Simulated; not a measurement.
System: zinc-blende AlAs. Method: r²SCANh (PAW).

Total energies, extrapolated to zero smearing (they compare only within this program, potentials and cutoff):

| system | energy (eV/atom) |
|---|---|
| zinc-blende AlAs, relaxed | -2702.9325 |
| fcc Al | -540.3189 |
| rhombohedral A7 As | -4864.2301 |

Q: Work out the enthalpy of formation per atom.

A: ΔH_f ≈ ΔE = -2702.9325 − [1 × (-540.3189) + 1 × (-4864.2301)]/2 = -0.658 eV/atom (0 K, no vibrations). The reference value is -0.61 eV/atom (measured, 298 K, no zero-point or thermal correction; as tabulated in Zhang et al. (2018), doi:10.1038/s41524-018-0065-z), a difference of -0.048 eV/atom.

The PAW data were made under PBE.
